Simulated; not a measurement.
YN (rock salt, Fm-3m), the unnamed program at the PBEsol level (PAW), all energies at zero smearing, with the estimated change up to a 700 eV cutoff added, with one set of potentials and settings (totals compare only within such a set). Cell of 2 atoms (1 N, 1 Y): -4177.246 eV.

```tsv
element	reference phase	E (eV/atom)
N	P2_13, 8 atoms in the cell	-378.4882
Y	P6_3/mmc, 2 atoms in the cell	-3795.0735
```

Formation energy per atom, worked out: (-4177.246 − 1×(-378.4882) − 1×(-3795.0735))/2 = -1.842 eV/atom (-178 kJ per mol of atoms), at 0 K, without zero-point energy or fitted corrections.

Measured, for comparison: ΔH_f (eV/atom) -1.55 [room temperature; 298 K; as given in Rico Friedrich, Stefano Curtarolo, The Journal of Chemical Physics (2024), arXiv:2310.18187] against -1.84. The calculation is for a static lattice.

Symmetry was held in the PBEsol relaxation. No spin polarisation was allowed. The references are the lowest solids computed at this level, not always the standard phases (solids in place of the gases).

Potentials: the later of the program's two PAW sets.
